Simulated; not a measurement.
# BHO (singlet): from Hartree-Fock to the top rungs at distance B1–O2 = 1.876 Å, cc-pVDZ

Aim: climb from Hartree-Fock through coupled cluster and multireference methods for BHO (singlet) at one geometry and basis, and see what each rung misses.

Program: an electronic-structure code, Gaussian basis. Level of theory: cc-pVDZ, core rule «outside noble gas», up to 2 orbitals frozen. These are calculated values, not measurements.

The runs, in order: UHF; CCSD(T) on RHF; CCSD(T) on UHF; BCCD(T) on RHF; CISD; CCSDT(Q) on RHF; CCSDT(Q) on UHF; CASSCF and MRCISD+Q, 2 electrons in 2 orbitals; CASSCF and NEVPT2, 2 electrons in 2 orbitals; CASSCF and MRCISD+Q, 10 electrons in 9 orbitals; CASSCF and NEVPT2, 10 electrons in 9 orbitals.

33 further runs of the same task are left out: 6 for a known fault of the program, 18 that didn't finish, 9 set aside as unsound or not needed.

## 1. What is computed

The geometry derives from a PBE0/def2-TZVP stationary point (not a proven minimum). One bond is set to the value named and the two fragments are kept rigid.

3 atoms, charge 0, spin multiplicity 1.

Atoms are counted from 1 here; the program's logs count them from 0.

Bond lengths: B1–H3 1.173 Å.

As a file:

```xyz
3
BHO
B     0.0000    0.0000    0.2344
O     0.0000    0.0000   -1.6416
H     0.0000    0.0000    1.4071
```

In the tables R marks a restricted determinant and U an unrestricted one; 'valence' is the active space of 10 electrons in 9 orbitals; 'pair' is the active space of 2 electrons in 2 orbitals; energies count from the table's Hartree-Fock row.

## 2. UHF

Contents of in.yaml:

```yaml
crystal:
  periodic: [false, false, false]
  atoms:
    - {symbol: B, position_ang: [0.000000, 0.000000, 0.234431]}
    - {symbol: O, position_ang: [0.000000, 0.000000, -1.641569]}
    - {symbol: H, position_ang: [0.000000, 0.000000, 1.407138]}
basis:
  gaussian: {orbitals: cc-pVDZ}
magnetization: {spin_polarized: true, initial_magnetization: 0}
hamiltonian: {xc: hf}
output: {orbitals: {seedname: orbitals}}
```

Command:

```console
dft run in.yaml --threads 1 --pin off --events-out ev --progress --plain --max-ram 2393MiB
```

Log:

```text
Functional definition: HF
  name "HF"
  cite "Fock, Z. Phys. 61, 126 (1930) doi:10.1007/BF01340294"
  parent pbe
  exchange = exact_x
  correlation = 0
304 factors; integrals over basis functions are off by at most 6.8e-4 eV
mean field evaluation 1: about -2708.9293 eV, gradient 3.9e1 eV
mean field evaluation 2: about -2708.9293 eV, gradient 3.9e1 eV
mean field evaluation 4: about -2717.9306 eV, gradient 5.2e0 eV
mean field evaluation 8: about -2718.5428 eV, gradient 1.7e-1 eV
mean field evaluation 16: about -2718.5701 eV, gradient 9.5e-1 eV
mean field evaluation 32: about -2718.6356 eV, gradient 1.7e0 eV
mean field evaluation 64: about -2718.6672 eV, gradient 2.4e-4 eV
mean field evaluation 96: about -2719.3268 eV, gradient 1.1e0 eV
mean field evaluation 128: about -2719.6735 eV, gradient 3.9e-1 eV
mean field evaluation 160: about -2718.8896 eV, gradient 1.8e0 eV
mean field evaluation 192: about -2719.4121 eV, gradient 1.5e0 eV
mean field evaluation 224: about -2711.4048 eV, gradient 1.2e1 eV
mean field evaluation 256: about -2713.9877 eV, gradient 1.5e1 eV
mean field -2719.67467966 eV, -99.9462010157 hartree, gradient 1.3e-6 eV, S^2 1.243380; 11 other end points of the search recorded, 0 dependent functions left out
reference -2719.67467966 eV, -99.9462010157 hartree; 7, 7 occupied and 26, 26 virtual orbitals, 304 factors
Total energy: -2719.67467966 eV, -99.9462010157 hartree
```

Wall time 1 s (1 thread of Intel Xeon Platinum 8259CL at 2.50GHz, shared host).

From the report: ⟨S²⟩ of the determinant 1.243 (pure singlet: 0.00). The determinant is far from a pure spin state, so its energy mixes those of several spin states (harmless only where they are near-degenerate, as at dissociation).

The unrestricted solution breaks the spin symmetry, so the restricted determinant is unstable here.

## 3. CCSD(T) on RHF

Changes to in.yaml since step 2:

```diff
@@ -8,4 +8,3 @@
   gaussian: {orbitals: cc-pVDZ}
-magnetization: {spin_polarized: true, initial_magnetization: 0}
-hamiltonian: {xc: hf}
-output: {orbitals: {seedname: orbitals}}
+magnetization: {spin_polarized: false}
+correlation: {method: ccsd_t, electrons: outside_noble_gas}
```

Same command.

Log (excerpt; [...] marks lines left out):

```text
Functional definition: HF
  name "HF"
  cite "Fock, Z. Phys. 61, 126 (1930) doi:10.1007/BF01340294"
  parent pbe
[...]
304 factors; integrals over basis functions are off by at most 6.8e-4 eV
[...]
mean field -2718.54302884 eV, -99.9046136154 hartree, gradient 8.6e-7 eV, S^2 0.000000; 3 other end points of the search recorded, 0 dependent functions left out; unrestricted orbitals would lower it
2 core orbitals not correlated: weight in the atoms' cores, before any rotation towards them, 1.000 or more for the frozen orbitals, at most 0.000 for the correlated occupied ones
reference -2718.54302884 eV, -99.9046136154 hartree; 5, 5 occupied and 26, 26 virtual orbitals, 304 factors
second order -7.48421449 eV of doubles, -0.00000000 eV of singles
cycle   1  -7.24770943 eV  change    2.4e-1 eV  update   2.3e-1
[...]
cycle  14  -8.52865012 eV  change    3.4e-6 eV  update   1.4e-6
perturbative correction -0.71374848 eV, -0.0262297728 hartree
Total energy: -2727.78542744 eV, -100.2442654991 hartree
```

Run time: 0.57 s. Hardware: 1 thread of Intel Xeon Platinum 8259CL at 2.50GHz, shared host.

From the report: correlation -9.2424 eV; T1 0.122; largest double amplitude 0.10.

## 4. CCSD(T) on UHF

Changes to in.yaml since step 3:

```diff
@@ -8,3 +8,3 @@
   gaussian: {orbitals: cc-pVDZ}
-magnetization: {spin_polarized: false}
+magnetization: {spin_polarized: true, initial_magnetization: 0}
 correlation: {method: ccsd_t, electrons: outside_noble_gas}
```

Same command.

Log (excerpt; [...] marks lines left out):

```text
Functional definition: HF
  name "HF"
  cite "Fock, Z. Phys. 61, 126 (1930) doi:10.1007/BF01340294"
  parent pbe
[...]
304 factors; integrals over basis functions are off by at most 6.8e-4 eV
[...]
mean field -2719.67467966 eV, -99.9462010157 hartree, gradient 8.9e-6 eV, S^2 1.243380; 24 other end points of the search recorded, 0 dependent functions left out
determinant -2719.67467966 eV, -99.9462010157 hartree, with singles and doubles -2726.64922211 eV, -100.2025107234 hartree
determinant -2718.95208013 eV, -99.9196459728 hartree, with singles and doubles -2725.08037256 eV, -100.1448565657 hartree
determinant -2718.83713317 eV, -99.9154217501 hartree, with singles and doubles -2726.96450746 eV, -100.2140972461 hartree
determinant -2718.82948593 eV, -99.9151407189 hartree, with singles and doubles -2726.91922312 eV, -100.2124330774 hartree
[...]
determinant -2718.66719172 eV, -99.9091765170 hartree, with singles and doubles -2726.90723849 eV, -100.2119926503 hartree
determinant -2718.54302884 eV, -99.9046136154 hartree, with singles and doubles -2727.07167639 eV, -100.2180356316 hartree
2 core orbitals not correlated: weight in the atoms' cores, before any rotation towards them, 1.000 or more for the frozen orbitals, at most 0.000 for the correlated occupied ones
reference -2719.67467966 eV, -99.9462010157 hartree; 5, 5 occupied and 26, 26 virtual orbitals, 304 factors
second order -5.26539577 eV of doubles, -0.00000000 eV of singles
cycle   1  -7.33682572 eV  change   -1.6e-6 eV  update   3.9e-6
[...]
cycle   4  -7.33684387 eV  change   -4.5e-6 eV  update   1.2e-6
perturbative correction -0.52877666 eV, -0.0194321837 hartree
WARN: the results are in doubt because among natural orbitals full CI differs from the method by -0.159 eV
Total energy: -2727.54030019 eV, -100.2352572386 hartree
In doubt: among natural orbitals full CI differs from the method by -0.159 eV
```

It took 10 s on 1 thread of Intel Xeon Platinum 8259CL at 2.50GHz, shared host.

From the report: ⟨S²⟩ of the determinant 1.243 (pure singlet: 0.00); correlation -7.8656 eV; T1 0.166; largest double amplitude 0.22. The determinant is far from a pure spin state, so its energy mixes those of several spin states (harmless only where they are near-degenerate, as at dissociation). The program marks this result as in doubt; its last lines say why.

## 5. BCCD(T) on RHF

Changes to in.yaml since step 4:

```diff
@@ -8,3 +8,3 @@
   gaussian: {orbitals: cc-pVDZ}
-magnetization: {spin_polarized: true, initial_magnetization: 0}
-correlation: {method: ccsd_t, electrons: outside_noble_gas}
+magnetization: {spin_polarized: false}
+correlation: {method: bccd_t, electrons: outside_noble_gas}
```

Same command.

Log (excerpt; [...] marks lines left out):

```text
Functional definition: HF
  name "HF"
  cite "Fock, Z. Phys. 61, 126 (1930) doi:10.1007/BF01340294"
  parent pbe
[...]
304 factors; integrals over basis functions are off by at most 6.8e-4 eV
[...]
mean field -2718.54302884 eV, -99.9046136154 hartree, gradient 8.6e-7 eV, S^2 0.000000; 3 other end points of the search recorded, 0 dependent functions left out; unrestricted orbitals would lower it
2 core orbitals not correlated: weight in the atoms' cores, before any rotation towards them, 1.000 or more for the frozen orbitals, at most 0.000 for the correlated occupied ones
reference -2718.54302884 eV, -99.9046136154 hartree; 5, 5 occupied and 26, 26 virtual orbitals, 304 factors
second order -7.48421449 eV of doubles, -0.00000000 eV of singles
cycle   1  -7.30260135 eV  change    1.8e-1 eV  update   2.3e-1
[...]
cycle  15  -8.13716156 eV  change   -7.4e-7 eV  update   2.8e-6
perturbative correction -1.04510884 eV, -0.0384070415 hartree
Total energy: -2727.72529925 eV, -100.2420558288 hartree
```

Wall time 0.84 s (1 thread of Intel Xeon Platinum 8259CL at 2.50GHz, shared host).

From the report: correlation -9.1823 eV; largest double amplitude 0.10.

## 6. CISD

Changes to in.yaml since step 5:

```diff
@@ -8,3 +8,2 @@
   gaussian: {orbitals: cc-pVDZ}
-magnetization: {spin_polarized: false}
-correlation: {method: bccd_t, electrons: outside_noble_gas}
+correlation: {active_space: {ras: {orbitals: [5, 0, 26], electrons: 10, max_holes: 2, max_particles: 2}, fixed_orbitals: true}}
```

Launched as before.

Log:

```text
Functional definition: HF
  name "HF"
  cite "Fock, Z. Phys. 61, 126 (1930) doi:10.1007/BF01340294"
  parent pbe
  exchange = exact_x
  correlation = 0
304 factors; integrals over basis functions are off by at most 6.8e-4 eV
mean field evaluation 1: about -2708.9293 eV, gradient 5.5e1 eV
mean field evaluation 2: about -2708.9293 eV, gradient 5.5e1 eV
mean field evaluation 4: about -2717.9306 eV, gradient 7.4e0 eV
mean field evaluation 8: about -2718.5428 eV, gradient 2.4e-1 eV
mean field evaluation 16: about -2711.1508 eV, gradient 1.8e-2 eV
mean field -2718.54302884 eV, -99.9046136154 hartree, gradient 8.6e-7 eV, S^2 0.000000; 3 other end points of the search recorded, 0 dependent functions left out
reference -2718.54302884 eV, -99.9046136154 hartree; 7, 7 occupied and 26, 26 virtual orbitals, 304 factors
state -2726.08455217 eV, -100.1817594856 hartree
Total energy: -2726.08455217 eV, -100.1817594856 hartree
```

Wall time 0.9 s (1 thread of Intel Xeon Platinum 8259CL at 2.50GHz, shared host).

From the report: 6,483 determinants.

## 7. CCSDT(Q) on RHF

Changes to in.yaml since step 6:

```diff
@@ -8,2 +8,3 @@
   gaussian: {orbitals: cc-pVDZ}
-correlation: {active_space: {ras: {orbitals: [5, 0, 26], electrons: 10, max_holes: 2, max_particles: 2}, fixed_orbitals: true}}
+magnetization: {spin_polarized: false}
+correlation: {method: ccsdt_q, electrons: outside_noble_gas}
```

The command is unchanged.

Log (excerpt; [...] marks lines left out):

```text
Functional definition: HF
  name "HF"
  cite "Fock, Z. Phys. 61, 126 (1930) doi:10.1007/BF01340294"
  parent pbe
[...]
547 factors; integrals over basis functions are off by at most 1.3e-7 eV
[...]
mean field -2718.54305702 eV, -99.9046146507 hartree, gradient 8.6e-7 eV, S^2 0.000000; 3 other end points of the search recorded, 0 dependent functions left out; unrestricted orbitals would lower it
2 core orbitals not correlated: weight in the atoms' cores, before any rotation towards them, 1.000 or more for the frozen orbitals, at most 0.000 for the correlated occupied ones
reference -2718.54305702 eV, -99.9046146507 hartree; 5, 5 occupied and 26, 26 virtual orbitals, 547 factors
second order -7.48426212 eV of doubles, -0.00000000 eV of singles
cycle   1  -7.24771841 eV  change    2.4e-1 eV  update   2.4e-1
[...]
cycle  21  -9.27076546 eV  change   -3.8e-8 eV  update   7.3e-7
perturbative correction -0.45302267 eV, -0.0166482760 hartree
WARN: the results are in doubt because among natural orbitals full CI differs from the method by +0.290 eV
Total energy: -2728.26684514 eV, -100.2619572733 hartree
In doubt: among natural orbitals full CI differs from the method by +0.290 eV
```

Run time: 3.7 s. Hardware: 1 thread of Intel Xeon Platinum 8259CL at 2.50GHz, shared host.

From the report: correlation -9.7238 eV; T1 0.134; largest double amplitude 0.16. Mind the lines of doubt at the end of the log.

(Continued in part 2 of 2.)
